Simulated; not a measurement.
# The cluster Li2F2+ (doublet): reading failed and doubtful runs

4 inputs were typed for the cluster Li2F2+ (doublet). Each is run as it stands; the log then has to tell whether the result can be used.

Computed with an electronic-structure code, Gaussian basis. Level: the settings change from run to run.

2 further runs of the same task are left out: 2 set aside as unsound or not needed.

## (1) The geometry

The geometry comes from an earlier relaxation with PBE0-D4 in a triple-zeta def2 set; it is a stationary point.

4 atoms, charge 1, spin multiplicity 2.

Atoms are counted from 1 here; the program's logs count them from 0.

Bond lengths: Li1–F3 1.841 Å, Li1–F4 1.842 Å, Li2–F3 1.841 Å, Li2–F4 1.842 Å. Angles: F3–Li1–F4 63.2°, F3–Li2–F4 63.2°, Li1–F3–Li2 116.8°, Li1–F4–Li2 116.8°.

Coordinates:

```
Li    0.74540    1.35050   -0.28248
Li   -0.74511   -1.35068    0.28242
F     0.84879   -0.45506    0.06327
F    -0.84908    0.45524   -0.06320
```

## (2) Input 1

in.yaml reads:

```yaml
crystal:
  periodic: [false, false, false]
  atoms:
    - {symbol: Li, position_ang: [0.745396, 1.350501, -0.282476]}
    - {symbol: Li, position_ang: [-0.745109, -1.350683, 0.282422]}
    - {symbol: F, position_ang: [0.848793, -0.455058, 0.063267]}
    - {symbol: F, position_ang: [-0.849079, 0.455241, -0.063204]}
basis:
  gaussian: {orbitals: def2-TZVP, fitting: {mean_field: cc-pVTZ-jkfit}, point_charges: [{charge: 2.00, position_ang: [4.782, 0.260, 0.847]}]}
total_charge: 1
magnetization: {spin_polarized: true, initial_magnetization: 1}
hamiltonian: {xc: {name: B97}}
scf: {lower_state_search: off}
output: {forces: true}
```

Started as:

```sh
dft run in.yaml --threads 4 --pin off --events-out ev --progress --plain --max-ram 3916MiB
```

Standard output:

```text
Functional definition: B97
  name "B97"
  cite "Becke, J. Chem. Phys. 107, 8554 (1997) doi:10.1063/1.475007"
  parameter cx = 0.1943
  parameter cx0 = 0.8094
  parameter cx1 = 0.5073
  parameter cx2 = 0.7481
  parameter css0 = 0.1737
  parameter css1 = 2.3487
  parameter css2 = -2.4868
  parameter cos0 = 0.9454
  parameter cos1 = 0.7471
  parameter cos2 = -4.5961
  exchange = spin_sum(e_x_unif_s*poly(b97_u_x, cx0, cx1, cx2)) + cx*exact_x
  correlation = spin_sum(e_c_pw_same_spin*poly(b97_u_same, css0, css1, css2))
      + integral(e_c_pw_opposite_spin*poly(b97_u_opposite, cos0, cos1, cos2))
these checks for a lower state are left out or cut short: stability, starts, cluster_reference, orbital_swaps, neighbouring_geometries, increment
Error: <dir> the basis set cc-pVTZ-JKFIT has no functions for Li
```

It took 0.05 s on 4 threads of Arm Neoverse V2, shared host.

Diagnosis: The program refused the input. The fitting set named has no entry for an element of this molecule. Cure: leave the fitting key out, or name a set that covers all elements and suits the basis.

## (3) Input 2

in.yaml reads:

```yaml
crystal:
  periodic: [false, false, false]
  atoms:
    - {symbol: Li, position_ang: [0.745396, 1.350501, -0.282476]}
    - {symbol: Li, position_ang: [-0.745109, -1.350683, 0.282422]}
    - {symbol: F, position_ang: [0.848793, -0.455058, 0.063267]}
    - {symbol: F, position_ang: [-0.849079, 0.455241, -0.063204]}
basis:
  gaussian: {orbitals: def2-mTZVP, fitting: {mean_field: cc-pVTZ-jkfit}}
total_charge: 1
magnetization: {spin_polarized: true, initial_magnetization: 1}
hamiltonian: {xc: {name: B2GP-PLYP}}
```

Same command.

Standard output:

```text
Functional definition: B2GP-PLYP
  name "B2GP-PLYP"
  cite "Karton, Tarnopolsky, Lamère, Schatz & Martin, J. Phys. Chem. A 112, 12868 (2008) doi:10.1021/jp801805p"
  cite "Becke, Phys. Rev. A 38, 3098 (1988) doi:10.1103/PhysRevA.38.3098"
  cite "Lee, Yang & Parr, Phys. Rev. B 37, 785 (1988) doi:10.1103/PhysRevB.37.785"
  parameter a = 0.65
  parameter c = 0.36
  exchange = (1 - a)*b88_x + a*exact_x
  correlation = (1 - c)*lyp_c + c*(mp2_os + mp2_ss)
Error: <dir> the basis set cc-pVTZ-JKFIT has no functions for Li
```

It took 0.05 s on 4 threads of Arm Neoverse V2, shared host.

What is wrong: Refused before any calculation. The fitting set named has no entry for an element of this molecule. Cure: leave the fitting key out, or name a set that covers all elements and suits the basis.

## (4) Input 3

in.yaml reads:

```yaml
crystal:
  periodic: [false, false, false]
  atoms:
    - {symbol: Li, position_ang: [0.715863, 1.166781, -0.248550]}
    - {symbol: Li, position_ang: [-0.654377, -1.401514, 0.193140]}
    - {symbol: F, position_ang: [0.972423, -0.459587, 0.137794]}
    - {symbol: F, position_ang: [-0.819716, 0.360819, -0.042078]}
basis:
  gaussian: {orbitals: STO-3G, final_grid: {core_spheres: 5, valence_spheres: 4, degree: 11}}
total_charge: 1
magnetization: {spin_polarized: true, initial_magnetization: 1}
hamiltonian: {xc: {name: PBEsol}, dispersion: d3bj}
scf: {lower_state_search: off}
relax: {f_tol: 0.001, max_steps: 2}
```

Same command.

Standard output:

```text
Functional definition: PBEsol
  name "PBEsol"
  cite "Perdew et al., Phys. Rev. Lett. 100, 136406 (2008) doi:10.1103/PhysRevLett.100.136406"
  cite "Perdew, Burke & Ernzerhof, Phys. Rev. Lett. 77, 3865 (1996) doi:10.1103/PhysRevLett.77.3865"
  parent pbesol
  exchange = pbesol_x
  correlation = pbesol_c
these checks for a lower state are left out or cut short: stability, starts, cluster_reference, orbital_swaps, neighbouring_geometries, increment
287 factors; integrals over basis functions are off by at most 5.9e-4 eV
mean field evaluation 1: about -5729.2403 eV, gradient 1.5e1 eV
mean field evaluation 2: about -5727.3257 eV, gradient 2.4e1 eV
mean field evaluation 4: about -5731.2911 eV, gradient 4.3e0 eV
mean field evaluation 8: about -5731.4208 eV, gradient 1.0e-3 eV
mean field -5731.42076727 eV, -210.6258283007 hartree, gradient 1.6e-6 eV, S^2 0.751984; 0 other end points of the search recorded, 0 dependent functions left out
the calculation of the forces begins
reference -5731.42082503 eV, -210.6258304234 hartree; 12, 11 occupied and 8, 9 virtual orbitals, 287 factors
relax step   1: F+E_penalty+E_count = -5731.43826796 eV  Δ(F+E_penalty+E_count) = +0.000e0 eV  max|allowed force component| = 1.418e0 eV/Å  Δτ_max = 0.0000 Å  (11 SCF iters, accepted)
these checks for a lower state are left out or cut short: stability, starts, cluster_reference, orbital_swaps, neighbouring_geometries, increment
287 factors; integrals over basis functions are off by at most 5.8e-4 eV
mean field evaluation 16: about -5731.5433 eV, gradient 2.3e-2 eV
mean field -5731.54281441 eV, -210.6303134503 hartree, gradient 5.0e-6 eV, S^2 0.751807; 0 other end points of the search recorded, 0 dependent functions left out
the calculation of the forces begins
reference -5731.54287299 eV, -210.6303156029 hartree; 12, 11 occupied and 8, 9 virtual orbitals, 287 factors
relax step   2: F+E_penalty+E_count = -5731.56032789 eV  Δ(F+E_penalty+E_count) = -1.221e-1 eV  max|allowed force component| = 6.968e-1 eV/Å  Δτ_max = 0.0479 Å  (17 SCF iters, accepted)
Error: geometry relaxation did not converge after 2 steps: max|allowed force component| = 6.97e-1 eV/Å (threshold 1.0e-3). Raise `relax.max_steps` over both its present limit and 2, loosen `relax.f_tol`, or start from a geometry closer to equilibrium. Where this run's directory can be resumed (`checkpoint.write`), a resume goes on for up to `relax.max_steps` more
```

Wall time 0.2 s (4 threads of Arm Neoverse V2, shared host).

**Diagnosis.** The run did not converge. The relaxation is allowed too few steps for its threshold. The start was also shaken off the relaxed geometry, so there is far to go. Fix: raise relax.max_steps.

## (5) Input 4

in.yaml reads:

```yaml
crystal:
  periodic: [false, false, false]
  atoms:
    - {symbol: Li, position_ang: [0.745396, 1.350501, -0.282476]}
    - {symbol: Li, position_ang: [-0.745109, -1.350683, 0.282422]}
    - {symbol: F, position_ang: [0.848793, -0.455058, 0.063267]}
    - {symbol: F, position_ang: [-0.849079, 0.455241, -0.063204]}
basis:
  gaussian: {orbitals: LANL2DZ, final_grid: {core_spheres: 8, valence_spheres: 7, degree: 23}}
total_charge: 1
magnetization: {spin_polarized: true, initial_magnetization: 1}
hamiltonian: {xc: {name: wB97}, pseudopotentials: {relativity: scalar}}
accuracy: high
scf: {omitted_lower_state_checks: [starts]}
output: {forces: true}
```

Same command.

Standard output:

```text
Error: <dir> can't be read: No such file or directory (os error 2)
```

Run time: 0.05 s. Hardware: 4 threads of Arm Neoverse V2, shared host.

Diagnosis: The run ended at the input check. It says: «<dir> can't be read: No such file or directory (os error 2)» The basis set isn't in the library under that name. Fix: choose a basis that the program's library holds for every element.

## (6) How the tries ended

```csv
input,level,ended,cause,time
1,B97/def2-TZVP,refused,the fitting set named has no entry for an element of this molecule,0.05 s
2,B2GP-PLYP/def2-mTZVP,refused,the fitting set named has no entry for an element of this molecule,0.05 s
3,PBEsol/STO-3G,not converged,the relaxation is allowed too few steps for its threshold,0.2 s
4,wB97/LANL2DZ,refused,the basis set isn't in the library under that name,0.05 s
```

3 refused, 1 not converged. A refusal costs next to no computing time.
